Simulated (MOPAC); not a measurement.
A run for MOPAC: PM6 on F2, 2S+1 = 1, a point of a bond scan (R = 1.417 Å).

```
PM6 1SCF PRECISE CHARGE=0 THREADS=1
F2

F      0.00000000 1     0.00000000 1     0.00000000 1
F      0.00000000 1     0.00000000 1     1.41691700 1
```

It printed:

```
*******************************************************************************
 **                                                                           **
 **                              MOPAC v23.2.5                                **
 **                                                                           **
 *******************************************************************************
 ** MOPAC's Digital Object Identifier: https://doi.org/10.5281/zenodo.6511958 **
 **                                                                           **
 ** Please cite the open-source release paper for use of this MOPAC version:  **
 ** J. E. Moussa and J. J. P. Stewart (2026)                                  **
 ** MOPAC: An open-source semiempirical molecular orbital program             **
 ** J. Open Source Softw., 11(119), 8025, https://doi.org/10.21105/joss.08025 **
 *******************************************************************************

                              PM6 CALCULATION RESULTS

 *******************************************************************************
 *  PM6        - The PM6 Hamiltonian to be used
 *
 *
 *
 *                 CHARGE ON SYSTEM = 0
 *
 *
 *
 *  PRECISE    - TIGHTER CRITERIA TO BE USED
 *  1SCF       - DO 1 SCF AND THEN STOP
 *  THREADS=1  - MULTI-THREADING NOT USED
 *  T=         - A TIME OF 172800.0 SECONDS REQUESTED
 *  DUMP=N     - RESTART FILE WRITTEN EVERY 7200.0 SECONDS REQUESTED
 *******************************************************************************
PM6 1SCF PRECISE CHARGE=0 THREADS=1
 F2

   ATOM   CHEMICAL          X               Y               Z
  NUMBER   SYMBOL      (ANGSTROMS)     (ANGSTROMS)     (ANGSTROMS)

     1       F          0.00000000  *   0.00000000  *   0.00000000  *
     2       F          0.00000000  *   0.00000000  *   1.41691700  *



          CARTESIAN COORDINATES

    NO.       ATOM           X           Y           Z

     1         F          0.0000      0.0000      0.0000
     2         F          0.0000      0.0000      1.4169

 General Reference for PM6:
 "Optimization of Parameters for Semiempirical Methods V: Modification of NDDO Approximations
 and Application to 70 Elements", J. J. P. Stewart, J. Mol. Mod., 13, 1173-1213 (2007)
 URL: https://link.springer.com/article/10.1007/s00894-007-0233-4

           Empirical Formula: F2  =     2 atoms



      MOLECULAR POINT GROUP   :   D*h


      RHF CALCULATION, NO. OF DOUBLY OCCUPIED LEVELS = 7


 -------------------------------------------------------------------------------
 PM6 1SCF PRECISE CHARGE=0 THREADS=1
 F2



     1SCF WAS SPECIFIED, SO BFGS WAS NOT USED
     SCF FIELD WAS ACHIEVED


                              PM6 CALCULATION
                                                       MOPAC v23.2.5 Linux




          FINAL HEAT OF FORMATION =          0.38298 KCAL/MOL =       1.60237 KJ/MOL


          COSMO AREA              =         52.34 SQUARE ANGSTROMS
          COSMO VOLUME            =         33.93 CUBIC ANGSTROMS

          IONIZATION POTENTIAL    =         15.867636 EV
          HOMO LUMO ENERGIES (EV) =        -15.868 -0.471
          NO. OF FILLED LEVELS    =          7
          MOLECULAR WEIGHT        =         37.9968         POINT GROUP:  D*h

          MOLECULAR DIMENSIONS (Angstroms)

            Atom       Atom       Distance
            F     2    F     1     1.41692
            F     2    F     1     0.00000
            F     1    F     2     0.00000


          SCF CALCULATIONS        =          1





   ATOM   CHEMICAL          X               Y               Z
  NUMBER   SYMBOL      (ANGSTROMS)     (ANGSTROMS)     (ANGSTROMS)

     1       F          0.00000000  *   0.00000000  *   0.00000000  *
     2       F          0.00000000  *   0.00000000  *   1.41691700  *

                             CARTESIAN COORDINATES

   1    F        0.000000000     0.000000000     0.000000000
   2    F        0.000000000     0.000000000     1.416917000


           Empirical Formula: F2  =     2 atoms



      MOLECULAR POINT GROUP   :   D*h


                  EIGENVALUES
 -42.40390 -42.18017 -17.84084 -17.84084 -16.18420 -16.18420 -15.86764  -0.47053


              NET ATOMIC CHARGES AND DIPOLE CONTRIBUTIONS

  ATOM NO.   TYPE          CHARGE      No. of ELECS.   s-Pop       p-Pop
    1          F          -0.000000        7.0000     1.99848     5.00152
    2          F           0.000000        7.0000     1.99848     5.00152
 DIPOLE           X         Y         Z       TOTAL
 POINT-CHG.     0.000     0.000     0.000     0.000
 HYBRID        -0.000    -0.000    -0.000     0.000
 SUM           -0.000    -0.000     0.000     0.000


          ATOMIC ORBITAL ELECTRON POPULATIONS

     Atom    s        px        py        pz
    1  F   1.99848   2.00000   2.00000   1.00152
    2  F   1.99848   2.00000   2.00000   1.00152

 **********************
 *                    *
 * JOB ENDED NORMALLY *
 *                    *
 **********************




 == MOPAC DONE ==
```

The run finished.

Cost: about 0.020 core-seconds (a rough figure).
